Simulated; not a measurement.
# BNH2 (triplet): PBE, r2SCAN, PBE0, B3LYP, CAM-B3LYP, wB97X-V over vertical spin and charge gaps and displaced geometries, cc-pVDZ, part 2 of 3

Gaussian basis; cc-pVDZ, all electrons in the functionals.

### 16 PBE0, charge 0, triplet

Contents of in.yaml:

```yaml
crystal:
  periodic: [false, false, false]
  atoms:
    - {symbol: B, position_ang: [0.000000, 0.000000, 0.858848]}
    - {symbol: N, position_ang: [0.000000, 0.000000, -0.508608]}
    - {symbol: H, position_ang: [0.000000, -0.840950, -1.072031]}
    - {symbol: H, position_ang: [0.000000, 0.840950, -1.072031]}
basis:
  gaussian: {orbitals: cc-pVDZ}
magnetization: {spin_polarized: true, initial_magnetization: 2}
hamiltonian: {xc: {name: PBE0}}
output: {forces: true, orbitals: {seedname: orbitals}}
```

Command:

```console
$ dft run in.yaml --threads 1 --pin off --events-out ev --progress --plain --max-ram 2393MiB
```

Standard output:

```text
Functional definition: PBE0
  name "PBE0"
  cite "Adamo & Barone, J. Chem. Phys. 110, 6158 (1999) doi:10.1063/1.478522"
  cite "Perdew, Burke & Ernzerhof, Phys. Rev. Lett. 77, 3865 (1996) doi:10.1103/PhysRevLett.77.3865"
  parent pbe
  parameter a = 0.25
  parameter kappa = 0.804
  parameter beta = 0.06672455060314922
  exchange = (1 - a)*pbe_x(kappa = kappa, mu = beta*pi^2/3) + a*exact_x
  correlation = pbe_c(beta = beta)
355 factors; integrals over basis functions are off by at most 1.3e-3 eV
mean field evaluation 1: about -2188.3133 eV, gradient 3.2e1 eV
mean field evaluation 2: about -2182.2850 eV, gradient 4.7e1 eV
mean field evaluation 4: about -2192.5413 eV, gradient 1.2e0 eV
mean field evaluation 8: about -2192.5491 eV, gradient 1.7e-2 eV
mean field -2192.54909739 eV, -80.5746931660 hartree, gradient 8.7e-5 eV, S^2 2.011413; 0 other end points of the search recorded, 0 dependent functions left out
the calculation of the forces begins
reference -2192.54911921 eV, -80.5746939678 hartree; 8, 6 occupied and 30, 32 virtual orbitals, 355 factors
Total energy: -2192.54911921 eV, -80.5746939678 hartree
Atom 0 at     0.000000     0.000000     0.858848 Å, force     0.000000     0.000000     0.205679 eV/Å
Atom 1 at     0.000000     0.000000    -0.508608 Å, force    -0.000000    -0.000000     0.128843 eV/Å
Atom 2 at     0.000000    -0.840950    -1.072031 Å, force     0.000000    -0.236597    -0.167261 eV/Å
Atom 3 at     0.000000     0.840950    -1.072031 Å, force     0.000000     0.236597    -0.167261 eV/Å
Dipole moment:    -0.000000     0.000000    -0.447036 e Å
```

Run time: 0.81 s. Hardware: 1 thread of Arm Neoverse V1, shared host.

From the report: ⟨S²⟩ of the determinant 2.011 (pure triplet: 2.00).

### 17 PBE0, charge 0, singlet

in.yaml, as its differences from that of step 16:

```diff
@@ -9,4 +9,4 @@
   gaussian: {orbitals: cc-pVDZ}
-magnetization: {spin_polarized: true, initial_magnetization: 2}
+magnetization: {spin_polarized: true, initial_magnetization: 0}
 hamiltonian: {xc: {name: PBE0}}
-output: {forces: true, orbitals: {seedname: orbitals}}
+output: {orbitals: {seedname: orbitals}}
```

The command is unchanged.

Standard output (excerpt; [...] marks lines left out):

```text
Functional definition: PBE0
  name "PBE0"
  cite "Adamo & Barone, J. Chem. Phys. 110, 6158 (1999) doi:10.1063/1.478522"
  cite "Perdew, Burke & Ernzerhof, Phys. Rev. Lett. 77, 3865 (1996) doi:10.1103/PhysRevLett.77.3865"
  parent pbe
[...]
355 factors; integrals over basis functions are off by at most 1.3e-3 eV
[...]
mean field -2194.19982527 eV, -80.6353562966 hartree, gradient 1.1e-5 eV, S^2 0.000000; 1 other end points of the search recorded, 0 dependent functions left out
reference -2194.19984379 eV, -80.6353569774 hartree; 7, 7 occupied and 31, 31 virtual orbitals, 355 factors
Total energy: -2194.19984379 eV, -80.6353569774 hartree
```

Run time: 0.78 s. Hardware: 1 thread of Arm Neoverse V1, shared host.

From the report: ⟨S²⟩ of the determinant 0.000 (pure singlet: 0.00).

From charge 0, triplet: -1.651 eV.

### 18 PBE0, charge 0, quintet

in.yaml, as its differences from that of step 17:

```diff
@@ -9,4 +9,4 @@
   gaussian: {orbitals: cc-pVDZ}
-magnetization: {spin_polarized: true, initial_magnetization: 0}
+magnetization: {spin_polarized: true, initial_magnetization: 4}
 hamiltonian: {xc: {name: PBE0}}
-output: {orbitals: {seedname: orbitals}}
+output: {forces: true, orbitals: {seedname: orbitals}}
```

The command is unchanged.

Standard output:

```text
Functional definition: PBE0
  name "PBE0"
  cite "Adamo & Barone, J. Chem. Phys. 110, 6158 (1999) doi:10.1063/1.478522"
  cite "Perdew, Burke & Ernzerhof, Phys. Rev. Lett. 77, 3865 (1996) doi:10.1103/PhysRevLett.77.3865"
  parent pbe
  parameter a = 0.25
  parameter kappa = 0.804
  parameter beta = 0.06672455060314922
  exchange = (1 - a)*pbe_x(kappa = kappa, mu = beta*pi^2/3) + a*exact_x
  correlation = pbe_c(beta = beta)
355 factors; integrals over basis functions are off by at most 1.3e-3 eV
mean field evaluation 1: about -2185.0225 eV, gradient 1.7e1 eV
mean field evaluation 2: about -2185.6219 eV, gradient 1.5e1 eV
mean field evaluation 4: about -2186.6339 eV, gradient 5.6e-1 eV
mean field evaluation 8: about -2186.6317 eV, gradient 1.7e-3 eV
mean field -2186.63166259 eV, -80.3572314482 hartree, gradient 1.5e-5 eV, S^2 6.002409; 0 other end points of the search recorded, 0 dependent functions left out
the calculation of the forces begins
reference -2186.63168532 eV, -80.3572322832 hartree; 9, 5 occupied and 29, 33 virtual orbitals, 355 factors
Total energy: -2186.63168532 eV, -80.3572322832 hartree
Atom 0 at     0.000000     0.000000     0.858848 Å, force     0.000000     0.000000     8.576199 eV/Å
Atom 1 at     0.000000     0.000000    -0.508608 Å, force    -0.000000    -0.000000    -7.008820 eV/Å
Atom 2 at     0.000000    -0.840950    -1.072031 Å, force    -0.000000    -0.681217    -0.783690 eV/Å
Atom 3 at     0.000000     0.840950    -1.072031 Å, force     0.000000     0.681217    -0.783690 eV/Å
Dipole moment:    -0.000000     0.000000    -1.166393 e Å
```

Wall time 0.84 s (1 thread of Arm Neoverse V1, shared host).

From the report: ⟨S²⟩ of the determinant 6.002 (pure quintet: 6.00).

From charge 0, triplet: +5.917 eV.

### 19 PBE0, charge 1, doublet

in.yaml, as its differences from that of step 18:

```diff
@@ -9,4 +9,5 @@
   gaussian: {orbitals: cc-pVDZ}
-magnetization: {spin_polarized: true, initial_magnetization: 4}
+total_charge: 1
+magnetization: {spin_polarized: true, initial_magnetization: 1}
 hamiltonian: {xc: {name: PBE0}}
-output: {forces: true, orbitals: {seedname: orbitals}}
+output: {orbitals: {seedname: orbitals}}
```

Launched as before.

Standard output (excerpt; [...] marks lines left out):

```text
Functional definition: PBE0
  name "PBE0"
  cite "Adamo & Barone, J. Chem. Phys. 110, 6158 (1999) doi:10.1063/1.478522"
  cite "Perdew, Burke & Ernzerhof, Phys. Rev. Lett. 77, 3865 (1996) doi:10.1103/PhysRevLett.77.3865"
  parent pbe
[...]
355 factors; integrals over basis functions are off by at most 1.3e-3 eV
[...]
mean field -2185.47033564 eV, -80.3145534696 hartree, gradient 8.0e-6 eV, S^2 0.759998; 0 other end points of the search recorded, 0 dependent functions left out
reference -2185.47035581 eV, -80.3145542109 hartree; 7, 6 occupied and 31, 32 virtual orbitals, 355 factors
Total energy: -2185.47035581 eV, -80.3145542109 hartree
```

Wall time 0.72 s (1 thread of Arm Neoverse V1, shared host).

From the report: ⟨S²⟩ of the determinant 0.760 (pure doublet: 0.75).

From charge 0, triplet: +7.079 eV.

### 20 PBE0, charge 1, quartet

in.yaml, as its differences from that of step 19:

```diff
@@ -10,3 +10,3 @@
 total_charge: 1
-magnetization: {spin_polarized: true, initial_magnetization: 1}
+magnetization: {spin_polarized: true, initial_magnetization: 3}
 hamiltonian: {xc: {name: PBE0}}
```

Same command.

Standard output (excerpt; [...] marks lines left out):

```text
Functional definition: PBE0
  name "PBE0"
  cite "Adamo & Barone, J. Chem. Phys. 110, 6158 (1999) doi:10.1063/1.478522"
  cite "Perdew, Burke & Ernzerhof, Phys. Rev. Lett. 77, 3865 (1996) doi:10.1103/PhysRevLett.77.3865"
  parent pbe
[...]
355 factors; integrals over basis functions are off by at most 1.3e-3 eV
[...]
mean field -2181.03747858 eV, -80.1516489774 hartree, gradient 3.4e-5 eV, S^2 3.751809; 1 other end points of the search recorded, 0 dependent functions left out
reference -2181.03750015 eV, -80.1516497701 hartree; 8, 5 occupied and 30, 33 virtual orbitals, 355 factors
Total energy: -2181.03750015 eV, -80.1516497701 hartree
```

It took 0.75 s on 1 thread of Arm Neoverse V1, shared host.

From the report: ⟨S²⟩ of the determinant 3.752 (pure quartet: 3.75).

From charge 0, triplet: +11.512 eV.

### 21 PBE0, displaced geometry v1

Contents of in.yaml:

```yaml
crystal:
  periodic: [false, false, false]
  atoms:
    - {symbol: B, position_ang: [0.000755, 0.007543, 0.867589]}
    - {symbol: N, position_ang: [-0.000078, -0.008600, -0.511020]}
    - {symbol: H, position_ang: [0.047886, -0.790240, -1.117056]}
    - {symbol: H, position_ang: [-0.054891, 0.828846, -1.087253]}
basis:
  gaussian: {orbitals: cc-pVDZ}
magnetization: {spin_polarized: true, initial_magnetization: 2}
hamiltonian: {xc: {name: PBE0}}
output: {forces: true, orbitals: {seedname: orbitals}}
```

Same command.

Standard output:

```text
Functional definition: PBE0
  name "PBE0"
  cite "Adamo & Barone, J. Chem. Phys. 110, 6158 (1999) doi:10.1063/1.478522"
  cite "Perdew, Burke & Ernzerhof, Phys. Rev. Lett. 77, 3865 (1996) doi:10.1103/PhysRevLett.77.3865"
  parent pbe
  parameter a = 0.25
  parameter kappa = 0.804
  parameter beta = 0.06672455060314922
  exchange = (1 - a)*pbe_x(kappa = kappa, mu = beta*pi^2/3) + a*exact_x
  correlation = pbe_c(beta = beta)
354 factors; integrals over basis functions are off by at most 1.3e-3 eV
mean field evaluation 1: about -2188.2203 eV, gradient 3.2e1 eV
mean field evaluation 2: about -2181.8238 eV, gradient 4.8e1 eV
mean field evaluation 4: about -2192.5029 eV, gradient 1.2e0 eV
mean field evaluation 8: about -2192.5113 eV, gradient 1.8e-2 eV
mean field -2192.51134924 eV, -80.5733059471 hartree, gradient 4.1e-5 eV, S^2 2.011772; 0 other end points of the search recorded, 0 dependent functions left out
the calculation of the forces begins
reference -2192.51137110 eV, -80.5733067502 hartree; 8, 6 occupied and 30, 32 virtual orbitals, 354 factors
Total energy: -2192.51137110 eV, -80.5733067502 hartree
Atom 0 at     0.000755     0.007543     0.867589 Å, force     0.009465    -0.148314    -0.424162 eV/Å
Atom 1 at    -0.000078    -0.008600    -0.511020 Å, force    -0.081555     1.273378     0.719135 eV/Å
Atom 2 at     0.047886    -0.790240    -1.117056 Å, force     0.088498    -1.404067    -0.456769 eV/Å
Atom 3 at    -0.054891     0.828846    -1.087253 Å, force    -0.016408     0.279003     0.161796 eV/Å
Dipole moment:    -0.001594     0.008058    -0.445970 e Å
```

It took 0.81 s on 1 thread of Arm Neoverse V1, shared host.

From the report: ⟨S²⟩ of the determinant 2.012 (pure triplet: 2.00).

From charge 0, triplet: +0.038 eV.

The fields below are evaluated on a grid from the run's orbitals.

Frontier orbitals at PBE0/cc-pVDZ (alpha spin), with the share of their density that lies nearest to each atom:

```
orbital  energy (eV)                         lies on
   HOMO        -4.29  B1 85 %; H3, H4 about 6 % each
   LUMO        -0.04                B1 75 %; N2 18 %
```

ELF in a plane through or near 4 of the atoms.

Ten even steps from ' ' (0.00) to '@' (1.00):
```
                                                        
                                                        
                                                        
                                  ..--==--::..          
                ..--++++--        --##%%%%##++::        
                --##%%%%##==      ==%%@@@@%%##++::      
              ::##@@@@@@@@##--..::++%%@@@@@@%%**--..    
              ::##@@@@@@@@%%++::--**%%@@@@@@%%**==..    
              ..==##@@@@@@%%****++++**%%@@%%%%**--..    
                  ..==##++::==####..##====####++--..    
                  ::++##++::--##%%..%%====####++--..    
              ..++%%@@@@@@%%******++++##%%%%%%**==..    
              --##@@@@@@@@%%++----**%%@@@@@@%%##==..    
              ::##@@@@@@@@##--..::++%%@@@@@@%%##==..    
                ==##%%%%**--    ..==##@@@@%%##++::      
                  --++==::        ==##%%%%##++--        
                                  ::--==--::..          
                                                        
                                                        
                                                        
```
The map spans 7.9 Å across and 6.9 Å up, centred on the molecule. Atoms in the plane (x, y in Å): B1 (1.3, 0.0), N2 (0.0, 0.0), H3 (-0.7, -0.8), H4 (-0.6, 0.8).

log10 of the density (e/Å³) in the same plane.

Values, 10 rows by 14 columns:
```
-4.0 -4.0 -4.0 -4.0 -4.0 -4.0 -4.0 -4.0 -4.0 -3.9 -3.9 -4.0 -4.0 -4.0
-4.0 -4.0 -4.0 -4.0 -3.6 -3.4 -3.4 -3.3 -2.9 -2.7 -2.8 -3.0 -3.5 -4.0
-4.0 -4.0 -4.0 -3.3 -2.5 -1.9 -1.8 -2.1 -2.0 -1.8 -1.9 -2.2 -2.7 -3.3
-4.0 -4.0 -3.8 -2.7 -1.6 -0.7 -0.3 -0.8 -1.0 -0.8 -1.0 -1.5 -2.1 -2.8
-4.0 -4.0 -3.8 -2.6 -1.4 -0.3  0.3  0.1 -0.2 -0.2 -0.4 -1.0 -1.8 -2.6
-4.0 -4.0 -3.9 -2.7 -1.5 -0.4  0.5  1.0  0.2  1.1 -0.2 -0.9 -1.7 -2.5
-4.0 -4.0 -3.7 -2.6 -1.4 -0.3  0.1 -0.3 -0.6 -0.5 -0.6 -1.2 -1.9 -2.7
-4.0 -4.0 -4.0 -3.0 -2.1 -1.4 -1.3 -1.6 -1.6 -1.4 -1.5 -1.8 -2.4 -3.0
-4.0 -4.0 -4.0 -3.8 -3.3 -2.9 -2.9 -2.9 -2.5 -2.3 -2.4 -2.6 -3.1 -3.7
-4.0 -4.0 -4.0 -4.0 -4.0 -4.0 -4.0 -4.0 -3.5 -3.3 -3.4 -3.6 -4.0 -4.0
```
The map spans 7.9 Å across and 6.9 Å up, centred on the molecule. Atoms in the plane (x, y in Å): B1 (1.3, 0.0), N2 (0.0, 0.0), H3 (-0.7, -0.8), H4 (-0.6, 0.8).

On the surface of density 0.002 e/bohr³ the electrostatic potential runs from -0.84 V near B1 to 1.77 V near H3.

The spin density lies nearest to B1 89 %.

### 22 PBE0, displaced geometry v2

Contents of in.yaml:

```yaml
crystal:
  periodic: [false, false, false]
  atoms:
    - {symbol: B, position_ang: [0.089570, -0.000488, 0.851856]}
    - {symbol: N, position_ang: [-0.075304, 0.007886, -0.504007]}
    - {symbol: H, position_ang: [0.001316, -0.865488, -1.075610]}
    - {symbol: H, position_ang: [0.084425, 0.761142, -1.057396]}
basis:
  gaussian: {orbitals: cc-pVDZ}
magnetization: {spin_polarized: true, initial_magnetization: 2}
hamiltonian: {xc: {name: PBE0}}
output: {orbitals: {seedname: orbitals}}
```

Same command.

Standard output (excerpt; [...] marks lines left out):

```text
Functional definition: PBE0
  name "PBE0"
  cite "Adamo & Barone, J. Chem. Phys. 110, 6158 (1999) doi:10.1063/1.478522"
  cite "Perdew, Burke & Ernzerhof, Phys. Rev. Lett. 77, 3865 (1996) doi:10.1103/PhysRevLett.77.3865"
  parent pbe
[...]
354 factors; integrals over basis functions are off by at most 1.3e-3 eV
[...]
mean field -2192.36453455 eV, -80.5679106067 hartree, gradient 7.2e-5 eV, S^2 2.010862; 0 other end points of the search recorded, 0 dependent functions left out
reference -2192.36455611 eV, -80.5679113990 hartree; 8, 6 occupied and 30, 32 virtual orbitals, 354 factors
Total energy: -2192.36455611 eV, -80.5679113990 hartree
```

Wall time 0.66 s (1 thread of Arm Neoverse V1, shared host).

From the report: ⟨S²⟩ of the determinant 2.011 (pure triplet: 2.00).

From charge 0, triplet: +0.185 eV.

### 23 B3LYP, charge 0, triplet

Contents of in.yaml:

```yaml
crystal:
  periodic: [false, false, false]
  atoms:
    - {symbol: B, position_ang: [0.000000, 0.000000, 0.858848]}
    - {symbol: N, position_ang: [0.000000, 0.000000, -0.508608]}
    - {symbol: H, position_ang: [0.000000, -0.840950, -1.072031]}
    - {symbol: H, position_ang: [0.000000, 0.840950, -1.072031]}
basis:
  gaussian: {orbitals: cc-pVDZ}
magnetization: {spin_polarized: true, initial_magnetization: 2}
hamiltonian: {xc: {name: B3LYP}}
```

The command is unchanged.

Standard output (excerpt; [...] marks lines left out):

```text
Functional definition: B3LYP
  name "B3LYP"
  cite "Stephens, Devlin, Chabalowski & Frisch, J. Phys. Chem. 98, 11623 (1994) doi:10.1021/j100096a001"
  cite "Becke, Phys. Rev. A 38, 3098 (1988) doi:10.1103/PhysRevA.38.3098"
  cite "Lee, Yang & Parr, Phys. Rev. B 37, 785 (1988) doi:10.1103/PhysRevB.37.785"
  cite "Vosko, Wilk & Nusair, Can. J. Phys. 58, 1200 (1980) doi:10.1139/p80-159"
[...]
355 factors; integrals over basis functions are off by at most 1.3e-3 eV
[...]
mean field -2195.27444850 eV, -80.6748479719 hartree, gradient 6.6e-5 eV, S^2 2.006449; 0 other end points of the search recorded, 0 dependent functions left out
reference -2195.27462770 eV, -80.6748545574 hartree; 8, 6 occupied and 30, 32 virtual orbitals, 355 factors
Total energy: -2195.27462770 eV, -80.6748545574 hartree
```

Run time: 0.75 s. Hardware: 1 thread of Arm Neoverse V1, shared host.

From the report: ⟨S²⟩ of the determinant 2.006 (pure triplet: 2.00).

### 24 B3LYP, charge 0, singlet

in.yaml, as its differences from that of step 23:

```diff
@@ -9,3 +9,3 @@
   gaussian: {orbitals: cc-pVDZ}
-magnetization: {spin_polarized: true, initial_magnetization: 2}
+magnetization: {spin_polarized: true, initial_magnetization: 0}
 hamiltonian: {xc: {name: B3LYP}}
```

The command is unchanged.

Standard output (excerpt; [...] marks lines left out):

```text
Functional definition: B3LYP
  name "B3LYP"
  cite "Stephens, Devlin, Chabalowski & Frisch, J. Phys. Chem. 98, 11623 (1994) doi:10.1021/j100096a001"
  cite "Becke, Phys. Rev. A 38, 3098 (1988) doi:10.1103/PhysRevA.38.3098"
  cite "Lee, Yang & Parr, Phys. Rev. B 37, 785 (1988) doi:10.1103/PhysRevB.37.785"
  cite "Vosko, Wilk & Nusair, Can. J. Phys. 58, 1200 (1980) doi:10.1139/p80-159"
[...]
355 factors; integrals over basis functions are off by at most 1.3e-3 eV
[...]
mean field -2197.16647024 eV, -80.7443784883 hartree, gradient 1.3e-5 eV, S^2 0.000000; 1 other end points of the search recorded, 0 dependent functions left out
reference -2197.16664599 eV, -80.7443849470 hartree; 7, 7 occupied and 31, 31 virtual orbitals, 355 factors
Total energy: -2197.16664599 eV, -80.7443849470 hartree
```

It took 0.78 s on 1 thread of Arm Neoverse V1, shared host.

From the report: ⟨S²⟩ of the determinant 0.000 (pure singlet: 0.00).

From charge 0, triplet: -1.892 eV.

### 25 B3LYP, charge 0, quintet

in.yaml, as its differences from that of step 24:

```diff
@@ -9,3 +9,3 @@
   gaussian: {orbitals: cc-pVDZ}
-magnetization: {spin_polarized: true, initial_magnetization: 0}
+magnetization: {spin_polarized: true, initial_magnetization: 4}
 hamiltonian: {xc: {name: B3LYP}}
```

Same command.

Standard output (excerpt; [...] marks lines left out):

```text
Functional definition: B3LYP
  name "B3LYP"
  cite "Stephens, Devlin, Chabalowski & Frisch, J. Phys. Chem. 98, 11623 (1994) doi:10.1021/j100096a001"
  cite "Becke, Phys. Rev. A 38, 3098 (1988) doi:10.1103/PhysRevA.38.3098"
  cite "Lee, Yang & Parr, Phys. Rev. B 37, 785 (1988) doi:10.1103/PhysRevB.37.785"
  cite "Vosko, Wilk & Nusair, Can. J. Phys. 58, 1200 (1980) doi:10.1139/p80-159"
[...]
355 factors; integrals over basis functions are off by at most 1.3e-3 eV
[...]
mean field -2189.12026470 eV, -80.4486858886 hartree, gradient 1.1e-5 eV, S^2 6.001994; 1 other end points of the search recorded, 0 dependent functions left out
reference -2189.12044546 eV, -80.4486925315 hartree; 9, 5 occupied and 29, 33 virtual orbitals, 355 factors
Total energy: -2189.12044546 eV, -80.4486925315 hartree
```

Run time: 0.72 s. Hardware: 1 thread of Arm Neoverse V1, shared host.

From the report: ⟨S²⟩ of the determinant 6.002 (pure quintet: 6.00).

From charge 0, triplet: +6.154 eV.

### 26 B3LYP, charge 1, doublet

in.yaml, as its differences from that of step 25:

```diff
@@ -9,3 +9,4 @@
   gaussian: {orbitals: cc-pVDZ}
-magnetization: {spin_polarized: true, initial_magnetization: 4}
+total_charge: 1
+magnetization: {spin_polarized: true, initial_magnetization: 1}
 hamiltonian: {xc: {name: B3LYP}}
```

Same command.

Standard output (excerpt; [...] marks lines left out):

```text
Functional definition: B3LYP
  name "B3LYP"
  cite "Stephens, Devlin, Chabalowski & Frisch, J. Phys. Chem. 98, 11623 (1994) doi:10.1021/j100096a001"
  cite "Becke, Phys. Rev. A 38, 3098 (1988) doi:10.1103/PhysRevA.38.3098"
  cite "Lee, Yang & Parr, Phys. Rev. B 37, 785 (1988) doi:10.1103/PhysRevB.37.785"
  cite "Vosko, Wilk & Nusair, Can. J. Phys. 58, 1200 (1980) doi:10.1139/p80-159"
[...]
355 factors; integrals over basis functions are off by at most 1.3e-3 eV
[...]
mean field -2188.28511351 eV, -80.4179946485 hartree, gradient 7.2e-6 eV, S^2 0.756246; 0 other end points of the search recorded, 0 dependent functions left out
reference -2188.28527962 eV, -80.4180007529 hartree; 7, 6 occupied and 31, 32 virtual orbitals, 355 factors
Total energy: -2188.28527962 eV, -80.4180007529 hartree
```

It took 0.75 s on 1 thread of Arm Neoverse V1, shared host.

From the report: ⟨S²⟩ of the determinant 0.756 (pure doublet: 0.75).

From charge 0, triplet: +6.989 eV.

### 27 B3LYP, charge 1, quartet

in.yaml, as its differences from that of step 26:

```diff
@@ -10,3 +10,3 @@
 total_charge: 1
-magnetization: {spin_polarized: true, initial_magnetization: 1}
+magnetization: {spin_polarized: true, initial_magnetization: 3}
 hamiltonian: {xc: {name: B3LYP}}
```

Launched as before.

Standard output (excerpt; [...] marks lines left out):

```text
Functional definition: B3LYP
  name "B3LYP"
  cite "Stephens, Devlin, Chabalowski & Frisch, J. Phys. Chem. 98, 11623 (1994) doi:10.1021/j100096a001"
  cite "Becke, Phys. Rev. A 38, 3098 (1988) doi:10.1103/PhysRevA.38.3098"
  cite "Lee, Yang & Parr, Phys. Rev. B 37, 785 (1988) doi:10.1103/PhysRevB.37.785"
  cite "Vosko, Wilk & Nusair, Can. J. Phys. 58, 1200 (1980) doi:10.1139/p80-159"
[...]
355 factors; integrals over basis functions are off by at most 1.3e-3 eV
[...]
mean field -2183.67774032 eV, -80.2486768069 hartree, gradient 5.7e-5 eV, S^2 3.751562; 1 other end points of the search recorded, 0 dependent functions left out
reference -2183.67791058 eV, -80.2486830637 hartree; 8, 5 occupied and 30, 33 virtual orbitals, 355 factors
Total energy: -2183.67791058 eV, -80.2486830637 hartree
```

Wall time 0.69 s (1 thread of Arm Neoverse V1, shared host).

From the report: ⟨S²⟩ of the determinant 3.752 (pure quartet: 3.75).

From charge 0, triplet: +11.597 eV.

(Part 2 of 3 ends here.)
